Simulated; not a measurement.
According to DFT-r²SCAN with PAW potentials, MgS in the rock salt structure (Fm-3m) relaxes to a = 5.203 Å. S has 6 nearest neighbours from 2.60 Å (octahedral); Mg has 6 nearest neighbours from 2.60 Å (octahedral). Against the elements it lies at -1.68 eV/atom, with no fitted shifts.

It is gapped at this level: 3.46 eV (indirect). The valence maximum lies at Γ and the conduction minimum at X (3 equivalent valleys). The screened hybrid HSE06 puts the gap at 3.80 eV. The electron mass is 0.30, 0.30, 0.52 mₑ (principal values).

The bulk modulus is 79.8 GPa. Bader charges are S -1.71, Mg +1.71 e.

Measured, for comparison: a (Å) 5.188 [static lattice; 0 K; as given in Tamar Goldzak, Xiao Wang, Hong-Zhou Ye et al., The Journal of Chemical Physics (2022), arXiv:2208.04865] against 5.203; B₀ (GPa) 81.0 [static lattice; 0 K; as given in Tamar Goldzak, Xiao Wang, Hong-Zhou Ye et al., The Journal of Chemical Physics (2022), arXiv:2208.04865] against 79.8; ΔH_f (eV/atom) -1.79 [room temperature; 298 K; as given in Yubo Zhang, Daniil A. Kitchaev, Julia Yang et al., npj Computational Materials (2018), doi:10.1038/s41524-018-0065-z] against -1.68. The calculation is for a static lattice.

Symmetry was held in the r²SCAN relaxation. The references are the lowest solids computed at this level, not always the standard phases.

Potentials: the later of the program's two PAW sets.
